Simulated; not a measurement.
# AlSiH₃ (triplet): one geometry, many settings at a displaced geometry (v2)

Aim: run AlSiH₃ (triplet) at one geometry under a spread of methods and options, and see what each costs and gives.

Program: an electronic-structure code, Gaussian basis. Level of theory: the settings change from run to run. These are calculated values, not measurements.

25 further runs of the same task are left out: 2 for a known fault of the program, 8 that didn't finish, 15 set aside as unsound or not needed. Runs told in other sessions of the task aren't counted.

### Step 1. What is computed

The geometry is a PBE0/def2-TZVP stationary point (not a proven minimum) with its atoms shifted at random (size 0.100 Å).

5 atoms, charge 0, spin multiplicity 3.

Atoms are counted from 1 here; the program's logs count them from 0.

Bond lengths: Si1–Al2 2.377 Å, Si1–H3 1.476 Å, Si1–H4 1.565 Å, Al2–H5 1.565 Å. Angles: Al2–Si1–H3 128.9°, Al2–Si1–H4 121.2°, H3–Si1–H4 109.3°, Si1–Al2–H5 123.5°.

### Step 2. BCCD on UHF/cc-pVDZ

Input file in.yaml:

```yaml
crystal:
  periodic: [false, false, false]
  atoms:
    - {symbol: Si, position_ang: [0.080077, 0.049346, 1.126440]}
    - {symbol: Al, position_ang: [-0.084797, -0.094662, -1.240622]}
    - {symbol: H, position_ang: [-0.008176, 1.243515, 1.990085]}
    - {symbol: H, position_ang: [0.074932, -1.235391, 2.019911]}
    - {symbol: H, position_ang: [-0.028126, 1.150872, -2.187221]}
basis:
  gaussian: {orbitals: cc-pVDZ}
magnetization: {spin_polarized: true, initial_magnetization: 2}
correlation: {method: bccd, electrons: valence}
accuracy: high
scf: {omitted_lower_state_checks: [cluster_reference]}
```

On the command line:

```console
> dft run in.yaml --threads 1 --pin off --events-out ev --progress --plain --max-ram 2393MiB
```

Log:

```text
Functional definition: HF
  name "HF"
  cite "Fock, Z. Phys. 61, 126 (1930) doi:10.1007/BF01340294"
  parent pbe
  exchange = exact_x
  correlation = 0
these checks for a lower state are left out or cut short: cluster_reference
1101 factors; integrals over basis functions are off by at most 3.5e-9 eV
mean field evaluation 1: about -14489.4934 eV, gradient 8.0e0 eV
mean field evaluation 2: about -14489.4985 eV, gradient 8.0e0 eV
mean field evaluation 4: about -14490.6467 eV, gradient 8.1e-1 eV
mean field evaluation 8: about -14490.6676 eV, gradient 1.2e-3 eV
mean field -14490.66764580 eV, -532.5222138560 hartree, gradient 7.7e-8 eV, S^2 2.017932; 0 other end points of the search recorded, 0 dependent functions left out
10 core orbitals not correlated: weight in the atoms' cores, before any rotation towards them, 1.000 or more for the frozen orbitals, at most 0.000 for the correlated occupied ones
reference -14490.66764580 eV, -532.5222138560 hartree; 6, 4 occupied and 35, 37 virtual orbitals, 1101 factors
second order -3.63909931 eV of doubles, -0.00000000 eV of singles
cycle   1  -4.37331509 eV  change   -7.3e-1 eV  update   7.2e-2
cycle   2  -4.64931840 eV  change   -2.8e-1 eV  update   2.9e-2
cycle   3  -4.65668906 eV  change   -7.4e-3 eV  update   1.0e-2
cycle   4  -4.65449344 eV  change    2.2e-3 eV  update   3.9e-3
cycle   5  -4.65382499 eV  change    6.7e-4 eV  update   1.9e-3
cycle   6  -4.65359072 eV  change    2.3e-4 eV  update   7.4e-4
cycle   7  -4.65389011 eV  change   -3.0e-4 eV  update   3.0e-4
cycle   8  -4.65395895 eV  change   -6.9e-5 eV  update   1.4e-4
cycle   9  -4.65385625 eV  change    1.0e-4 eV  update   5.8e-5
cycle  10  -4.65386328 eV  change   -7.0e-6 eV  update   2.7e-5
cycle  11  -4.65386071 eV  change    2.6e-6 eV  update   1.3e-5
cycle  12  -4.65386569 eV  change   -5.0e-6 eV  update   6.0e-6
cycle  13  -4.65386239 eV  change    3.3e-6 eV  update   2.9e-6
cycle  14  -4.65386081 eV  change    1.6e-6 eV  update   1.3e-6
cycle  15  -4.65386115 eV  change   -3.4e-7 eV  update   6.1e-7
cycle  16  -4.65386146 eV  change   -3.1e-7 eV  update   3.3e-7
cycle  17  -4.65386159 eV  change   -1.3e-7 eV  update   1.7e-7
cycle  18  -4.65386161 eV  change   -1.8e-8 eV  update   9.6e-8
cycle  19  -4.65386154 eV  change    7.0e-8 eV  update   5.4e-8
cycle  20  -4.65386150 eV  change    4.0e-8 eV  update   3.7e-8
cycle  21  -4.65386150 eV  change   -5.5e-9 eV  update   2.4e-8
cycle  22  -4.65386157 eV  change   -6.8e-8 eV  update   7.4e-8
cycle  23  -4.65386159 eV  change   -1.3e-8 eV  update   2.4e-8
cycle  24  -4.65386159 eV  change   -1.0e-9 eV  update   8.3e-9
cycle  25  -4.65386159 eV  change  -8.7e-11 eV  update   3.9e-9
cycle  26  -4.65386159 eV  change  -2.8e-10 eV  update   1.8e-9
cycle  27  -4.65386159 eV  change   2.1e-11 eV  update  8.0e-10
Total energy: -14495.32150739 eV, -532.6932401148 hartree
Checks for a lower state left out: cluster_reference
```

Wall time 4 s (1 thread of Arm Neoverse V1, shared host).

From the report: ⟨S²⟩ of the determinant 2.018 (pure triplet: 2.00); correlation -4.6539 eV; largest double amplitude 0.03.

### Step 3. MP2 on UHF/6-31G

in.yaml: that of step 2 with these lines changed.

```diff
@@ -9,6 +9,4 @@
 basis:
-  gaussian: {orbitals: cc-pVDZ}
+  gaussian: {orbitals: 6-31G}
 magnetization: {spin_polarized: true, initial_magnetization: 2}
-correlation: {method: bccd, electrons: valence}
-accuracy: high
-scf: {omitted_lower_state_checks: [cluster_reference]}
+correlation: {method: mp2, electrons: outside_noble_gas}
```

Same command.

Log:

```text
Functional definition: HF
  name "HF"
  cite "Fock, Z. Phys. 61, 126 (1930) doi:10.1007/BF01340294"
  parent pbe
  exchange = exact_x
  correlation = 0
374 factors; integrals over basis functions are off by at most 2.1e-4 eV
mean field evaluation 1: about -14487.6136 eV, gradient 6.5e0 eV
mean field evaluation 2: about -14487.6179 eV, gradient 6.5e0 eV
mean field evaluation 4: about -14488.4682 eV, gradient 8.0e-1 eV
mean field evaluation 8: about -14488.4936 eV, gradient 1.5e-3 eV
mean field -14488.49361190 eV, -532.4423195835 hartree, gradient 4.7e-6 eV, S^2 2.012360; 0 other end points of the search recorded, 0 dependent functions left out
10 core orbitals not correlated: weight in the atoms' cores, before any rotation towards them, 1.000 or more for the frozen orbitals, at most 0.000 for the correlated occupied ones
reference -14488.49361190 eV, -532.4423195835 hartree; 6, 4 occupied and 16, 18 virtual orbitals, 374 factors
second order -1.88853559 eV of doubles, -0.00000000 eV of singles
Total energy: -14490.38214749 eV, -532.5117219863 hartree
```

Wall time 0.24 s (1 thread of Arm Neoverse V1, shared host).

From the report: ⟨S²⟩ of the determinant 2.012 (pure triplet: 2.00).

### Step 4. CASSCF(6,6)/cc-pVDZ

in.yaml: that of step 3 with these lines changed.

```diff
@@ -9,4 +9,5 @@
 basis:
-  gaussian: {orbitals: 6-31G}
-magnetization: {spin_polarized: true, initial_magnetization: 2}
-correlation: {method: mp2, electrons: outside_noble_gas}
+  gaussian: {orbitals: cc-pVDZ}
+magnetization: {spin_polarized: false, initial_magnetization: 2}
+correlation: {active_space: {window: {electrons: 6, orbitals: 6}, states: [{multiplicity: 3, weights: [0.5, 1, 1]}], root: 0}}
+output: {forces: true}
```

Same command.

Log:

```text
Functional definition: HF
  name "HF"
  cite "Fock, Z. Phys. 61, 126 (1930) doi:10.1007/BF01340294"
  parent pbe
  exchange = exact_x
  correlation = 0
967 factors; integrals over basis functions are off by at most 1.7e-7 eV
mean field evaluation 1: about -14489.5347 eV, gradient 9.5e0 eV
mean field evaluation 2: about -14489.5368 eV, gradient 9.5e0 eV
mean field evaluation 4: about -14490.5568 eV, gradient 6.3e-1 eV
mean field evaluation 8: about -14490.5624 eV, gradient 1.2e-3 eV
mean field -14490.56242103 eV, -532.5183469167 hartree, gradient 2.3e-6 eV, S^2 2.000000; 0 other end points of the search recorded, 0 dependent functions left out
reference -14490.56242103 eV, -532.5183469167 hartree; 16, 14 occupied and 35, 37 virtual orbitals, 967 factors
state -14490.83846153 eV, -532.5284912181 hartree
state -14488.69649273 eV, -532.4497753167 hartree
state -14487.74448351 eV, -532.4147896230 hartree
2 active orbitals were swapped for others, from the solution at -14488.74220286 eV, -532.4514551328 hartree to that at -14488.74408280 eV, -532.4515242195 hartree; typed "places" are swapped only where nearly empty or full, and so, without "given_window_search", are "orbital_numbers", "shells" and a window whose orbitals a file names under [Active]
the calculation of the forces begins
Total energy: -14490.83846153 eV, -532.5284912181 hartree
Atom 0 at     0.080077     0.049346     1.126440 Å, force     0.553517    -1.141682     0.489153 eV/Å
Atom 1 at    -0.084797    -0.094662    -1.240622 Å, force    -0.101148    -0.735518     0.693752 eV/Å
Atom 2 at    -0.008176     1.243515     1.990085 Å, force    -0.209887     0.192649     0.014069 eV/Å
Atom 3 at     0.074932    -1.235391     2.019911 Å, force    -0.221103     0.994015    -0.799964 eV/Å
Atom 4 at    -0.028126     1.150872    -2.187221 Å, force    -0.021379     0.690535    -0.397010 eV/Å
Dipole moment:    -0.043317     0.010822    -0.174097 e Å
```

Run time: 5.5 s. Hardware: 1 thread of Arm Neoverse V1, shared host.

From the report: 400 determinants; active occupations (of the averaged states) 1.97, 1.84, 0.85, 0.69, 0.62, 0.03.

### Step 5. BCCD(T) on ROHF/cc-pVDZ

in.yaml: that of step 4 with these lines changed.

```diff
@@ -11,3 +11,3 @@
 magnetization: {spin_polarized: false, initial_magnetization: 2}
-correlation: {active_space: {window: {electrons: 6, orbitals: 6}, states: [{multiplicity: 3, weights: [0.5, 1, 1]}], root: 0}}
-output: {forces: true}
+correlation: {method: bccd_t, electrons: outside_noble_gas}
+accuracy: high
```

Same command.

Log:

```text
Functional definition: HF
  name "HF"
  cite "Fock, Z. Phys. 61, 126 (1930) doi:10.1007/BF01340294"
  parent pbe
  exchange = exact_x
  correlation = 0
1101 factors; integrals over basis functions are off by at most 3.5e-9 eV
mean field evaluation 1: about -14489.5321 eV, gradient 9.5e0 eV
mean field evaluation 2: about -14489.5357 eV, gradient 9.5e0 eV
mean field evaluation 4: about -14490.5565 eV, gradient 6.4e-1 eV
mean field evaluation 8: about -14490.5624 eV, gradient 1.3e-3 eV
mean field evaluation 16: about -14490.5556 eV, gradient 1.7e-1 eV
mean field evaluation 32: about -14488.1830 eV, gradient 2.1e0 eV
mean field evaluation 64: about -14488.0274 eV, gradient 1.4e-1 eV
mean field -14490.56242107 eV, -532.5183469182 hartree, gradient 7.3e-8 eV, S^2 2.000000; 1 other end points of the search recorded, 0 dependent functions left out
mean field evaluation 96: about -14490.6673 eV, gradient 1.6e-1 eV
determinant -14490.56242107 eV, -532.5183469182 hartree, with singles and doubles -14495.32376763 eV, -532.6933231770 hartree
determinant -14488.02679131 eV, -532.4251642432 hartree, with singles and doubles -14493.03024908 eV, -532.6090379249 hartree
10 core orbitals not correlated: weight in the atoms' cores, before any rotation towards them, 1.000 or more for the frozen orbitals, at most 0.000 for the correlated occupied ones
reference -14490.56242107 eV, -532.5183469182 hartree; 6, 4 occupied and 35, 37 virtual orbitals, 1101 factors
second order -3.70089203 eV of doubles, -0.05656363 eV of singles
cycle   1  -4.76060277 eV  change    7.4e-4 eV  update   3.9e-3
cycle   2  -4.75902090 eV  change    1.6e-3 eV  update   1.5e-3
cycle   3  -4.75856796 eV  change    4.5e-4 eV  update   7.7e-4
cycle   4  -4.75873927 eV  change   -1.7e-4 eV  update   2.8e-4
cycle   5  -4.75875499 eV  change   -1.6e-5 eV  update   1.0e-4
cycle   6  -4.75875739 eV  change   -2.4e-6 eV  update   4.3e-5
cycle   7  -4.75876907 eV  change   -1.2e-5 eV  update   2.2e-5
cycle   8  -4.75877156 eV  change   -2.5e-6 eV  update   1.0e-5
cycle   9  -4.75876885 eV  change    2.7e-6 eV  update   4.7e-6
cycle  10  -4.75876782 eV  change    1.0e-6 eV  update   2.2e-6
cycle  11  -4.75876785 eV  change   -3.4e-8 eV  update   1.1e-6
cycle  12  -4.75876804 eV  change   -1.9e-7 eV  update   5.4e-7
cycle  13  -4.75876816 eV  change   -1.1e-7 eV  update   2.5e-7
cycle  14  -4.75876812 eV  change    3.4e-8 eV  update   1.2e-7
cycle  15  -4.75876808 eV  change    3.8e-8 eV  update   6.1e-8
cycle  16  -4.75876812 eV  change   -3.3e-8 eV  update   3.6e-8
cycle  17  -4.75876811 eV  change    2.6e-9 eV  update   2.4e-8
cycle  18  -4.75876821 eV  change   -9.6e-8 eV  update   7.6e-8
cycle  19  -4.75876823 eV  change   -2.2e-8 eV  update   2.6e-8
cycle  20  -4.75876824 eV  change   -4.3e-9 eV  update   8.2e-9
cycle  21  -4.75876824 eV  change  -2.8e-10 eV  update   3.2e-9
cycle  22  -4.75876824 eV  change  -1.4e-10 eV  update   1.2e-9
perturbative correction -0.13139954 eV, -0.0048288440 hartree
Total energy: -14495.45258884 eV, -532.6980572693 hartree
```

Run time: 6 s. Hardware: 1 thread of Arm Neoverse V1, shared host.

From the report: correlation -4.8902 eV; largest double amplitude 0.03.

[end of part 1 of 2]
